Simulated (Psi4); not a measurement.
# SCl2O2 (sulfuryl chloride): BLYP/cc-pVDZ

What is the vertical ionisation energy of SCl2O2 (sulfuryl chloride) at BLYP/cc-pVDZ? 

Program for the calculation: Psi4 1.11.

16 further runs of the same task are left out: 16 that didn't finish.

**The experiment to reproduce.**

From NIST CCCBDB, for the gas: dipole moment 1.81 D.

The runs below are set against these values where they give the same quantity.

## 1. The molecule

The species is SCl2O2 (5 atoms), meant as a singlet with charge 0. As SMILES, `O=S(=O)(Cl)Cl`. The shape is that of a PBE0-D4/def2-TZVP optimisation.

Bond lengths: O1–S2 1.415 Å, S2–O3 1.416 Å, S2–Cl4 2.013 Å, S2–Cl5 2.013 Å. Angles: O1–S2–O3 123.0°, O1–S2–Cl4 107.8°, O1–S2–Cl5 107.8°, O3–S2–Cl4 107.8°, O3–S2–Cl5 107.8°, Cl4–S2–Cl5 100.5°.

## 2. The energy at BLYP/cc-pVDZ

Contents of job.json:

```json
{
 "schema_name": "qcschema_input",
 "schema_version": 1,
 "molecule": {
  "schema_name": "qcschema_molecule",
  "schema_version": 2,
  "symbols": ["O", "S", "O", "Cl", "Cl"],
  "geometry": [1.6366918, 0.56748476, -2.35573259, -0.12944624, 0.23961727, -0.37378783, -2.61103459, 1.23531397, -0.455424, -0.3960866, -3.48692265, 0.33996173, 1.49987563, 1.44450665, 2.84517165],
  "molecular_charge": 0,
  "molecular_multiplicity": 1,
  "fix_symmetry": "c1",
  "fix_com": true,
  "fix_orientation": true
 },
 "driver": "energy",
 "model": {
  "method": "blyp",
  "basis": "cc-pVDZ"
 },
 "keywords": {
  "puream": true,
  "e_convergence": 1e-09,
  "d_convergence": 1e-08,
  "scf_type": "pk",
  "dft_radial_points": 99,
  "dft_spherical_points": 590,
  "scf_properties": ["WIBERG_LOWDIN_INDICES", "QUADRUPOLE", "MAYER_INDICES"]
 }
}
```

Command:

```sh
$ psi4 --qcschema job.json -n 1 --memory 1600MB
```

stdout:

```text
[...]
  Running in c1 symmetry.
[...]
  Nuclear repulsion =  404.866141887874051
[...]
  Multiplicity = 1
[...]
  Nalpha       = 33
  Nbeta        = 33
[...]
    Number of basis functions: 82
[...]
   @RKS iter   1: -1468.56725539708191    9.20549e-01   1.20897e-02 DIIS/ADIIS
[...]
   @RKS iter  13: -1468.93814672375174   -4.54747e-12   3.54369e-09 DIIS
[...]
    Orbital Energies [Eh]
    ---------------------
    Doubly Occupied:
       1A   -100.784552     2A   -100.784538     3A    -88.411793
       4A    -18.839951     5A    -18.839923     6A     -9.218269
       7A     -9.218215     8A     -7.931238     9A     -7.051597
      10A     -7.051583    11A     -7.039758    12A     -7.039744
      13A     -7.039281    14A     -7.039267    15A     -5.960467
      16A     -5.960405    17A     -5.959786    18A     -1.092994
      19A     -0.985160    20A     -0.831106    21A     -0.796641
      22A     -0.593889    23A     -0.507008    24A     -0.476522
      25A     -0.447783    26A     -0.351641    27A     -0.349665
      28A     -0.347225    29A     -0.339900    30A     -0.330628
      31A     -0.295968    32A     -0.291067    33A     -0.286940
[...]
  @RKS Final Energy: -1468.93814672375174
   => Energetics <=
    Nuclear Repulsion Energy =            404.8661418878740506
    One-Electron Energy =               -2831.7050871095680122
    Two-Electron Energy =                1057.4144752146769406
    DFT Exchange-Correlation Energy =     -99.5136767167349490
    Empirical Dispersion Energy =           0.0000000000000000
    VV10 Nonlocal Energy =                  0.0000000000000000
    Total Energy =                      -1468.9381467237517427
[...]
 Multipole Moments:
 ------------------------------------------------------------------------------------
     Multipole            Electronic (a.u.)      Nuclear  (a.u.)        Total (a.u.)
 ------------------------------------------------------------------------------------
 L = 1.  Multiply by 2.5417464519 to convert [e a0] to [Debye]
 Dipole X            :         -8.7625832            8.8985313            0.1359481
 Dipole Y            :         16.2134411          -16.4648058           -0.2513647
 Dipole Z            :        -25.2858535           25.6774095            0.3915559
 Magnitude           :                                                    0.4847496
 L = 2.  Multiply by 1.3450342976 to convert [e a0^2] to [Debye ang]
 Quadrupole XX       :       -154.2331488          117.1488902          -37.0842586
 Quadrupole XY       :        -40.6727198           41.4414825            0.7687627
[...]
```

The result, in JSON:

```text
{
 "driver": "energy",
 "model": {
  "method": "blyp",
  "basis": "cc-pVDZ"
 },
 "success": true,
 "return_result": -1468.9381467237517,
 "properties": {
  "calcinfo_nbasis": 82,
  "calcinfo_nmo": 82,
  "calcinfo_nalpha": 33,
  "calcinfo_nbeta": 33,
  "calcinfo_natom": 5,
  "nuclear_repulsion_energy": 404.86614188787405,
  "return_energy": -1468.9381467237517,
  "scf_one_electron_energy": -2831.705087109568,
  "scf_two_electron_energy": 1057.414475214677,
  "scf_xc_energy": -99.51367671673495,
  "scf_dipole_moment": [0.13594813050744214, -0.2513646957133382, 0.391555911615562],
  "scf_total_energy": -1468.9381467237517,
  "scf_iterations": 13
 }
}
```

It took 28 s on 1 thread of Intel Xeon Platinum 8259CL at 2.50GHz (Skylake/Cascade Lake), shared host; peak memory 0.96 GiB.

## 3. The doublet cation: energy and gradient at UBLYP/cc-pVDZ

Contents of calc.py:

```python
import psi4

psi4.set_memory(1600000000)
psi4.set_num_threads(1)
psi4.core.set_output_file('psi4.out', False)

geom = psi4.geometry("""
1 2
O      0.866100     0.300300    -1.246600
S     -0.068500     0.126800    -0.197800
O     -1.381700     0.653700    -0.241000
Cl    -0.209600    -1.845200     0.179900
Cl     0.793700     0.764400     1.505600
units angstrom
symmetry c1
no_reorient
no_com
""")

psi4.set_options({
    'basis': 'cc-pVDZ',
    'reference': 'uks',
    'puream': True,
    'e_convergence': 1e-09,
    'd_convergence': 1e-08,
    'scf_type': 'pk',
    'dft_radial_points': 99,
    'dft_spherical_points': 590,
    'maxiter': 200,
})

E = psi4.gradient('blyp')
print('gradient / Eh bohr^-1')
print(E.np.round(6))
```

Command:

```sh
$ python calc.py
```

psi4.out (excerpt; [...] marks lines left out):

```text
[...]
  Running in c1 symmetry.
[...]
  Nuclear repulsion =  404.866142157148261
[...]
  Multiplicity = 2
[...]
  Nalpha       = 33
  Nbeta        = 32
[...]
    Number of basis functions: 82
[...]
   @UKS iter   1: -1468.09034707117871    1.39746e+00   1.24898e-02 DIIS/ADIIS
[...]
   @UKS iter  22: -1468.52981740406494    1.36424e-12   8.51660e-09 DIIS
[...]
   @S^2 Observed:                7.528626066E-01
[...]
  @UKS Final Energy: -1468.52981740406494
   => Energetics <=
    Nuclear Repulsion Energy =            404.8661421571482606
    One-Electron Energy =               -2814.9107938318884408
    Two-Electron Energy =                1040.6297739944300247
    DFT Exchange-Correlation Energy =     -99.1149397237548584
    Empirical Dispersion Energy =           0.0000000000000000
    VV10 Nonlocal Energy =                  0.0000000000000000
    Total Energy =                      -1468.5298174040649428
[...]
 Multipole Moments:
 ------------------------------------------------------------------------------------
     Multipole            Electronic (a.u.)      Nuclear  (a.u.)        Total (a.u.)
 ------------------------------------------------------------------------------------
 L = 1.  Multiply by 2.5417464519 to convert [e a0] to [Debye]
 Dipole X            :         -8.6185827            8.8985314            0.2799487
 Dipole Y            :         15.9468517          -16.4648058           -0.5179541
 Dipole Z            :        -24.8696687           25.6774096            0.8077409
 Magnitude           :                                                    0.9995464
[...]
  -Total Gradient:
     Atom            X                  Y                   Z
    ------   -----------------  -----------------  -----------------
       1       -0.064923458858    -0.016721019351     0.082053137565
       2       -0.021720198344     0.040426635053    -0.063143836290
       3        0.096557513897    -0.042063429325     0.009716821627
       4        0.004179718528     0.032947917582    -0.002240113235
       5       -0.014094401297    -0.014588624089    -0.026388383825
[...]
```

The script printed:

```text
gradient / Eh bohr^-1
[[-0.064923 -0.016721  0.082053]
 [-0.02172   0.040427 -0.063144]
 [ 0.096558 -0.042063  0.009717]
 [ 0.00418   0.032948 -0.00224 ]
 [-0.014094 -0.014589 -0.026388]]
```

Wall time 1.7 min (1 thread of Intel Xeon Platinum 8259CL at 2.50GHz (Skylake/Cascade Lake), shared host); peak memory 0.96 GiB.

## 4. Outcome

At BLYP/cc-pVDZ:

| quantity | value |
| --- | --- |
| singlet SCl2O2: total energy | -1468.93815 Eh |
| singlet SCl2O2: dipole moment | 1.23 D |
| singlet SCl2O2: HOMO energy | -7.81 eV |
| singlet SCl2O2: LUMO energy | -3.56 eV |
| singlet SCl2O2: HOMO–LUMO gap | 4.25 eV |
| doublet cation: total energy | -1468.52982 Eh |
| doublet cation: HOMO energy (highest over α and β) | -14.43 eV |
| doublet cation: LUMO energy (lowest over α and β) | -14.39 eV |
| doublet cation: ⟨S²⟩ | 0.753 |
| doublet cation: largest force on an atom | 5.449 eV/Å |
| vertical ionisation energy (to the doublet cation) | 11.111 eV |

**Reading.** Removing an electron at fixed nuclei costs 11.11 eV (256 kcal/mol). The negative HOMO energy of the first species, 7.81 eV, lies 3.30 eV below that difference. At BLYP/cc-pVDZ: The measured dipole moment is 1.81 D (NIST CCCBDB); the computed value is 0.58 D (32 %) too low.
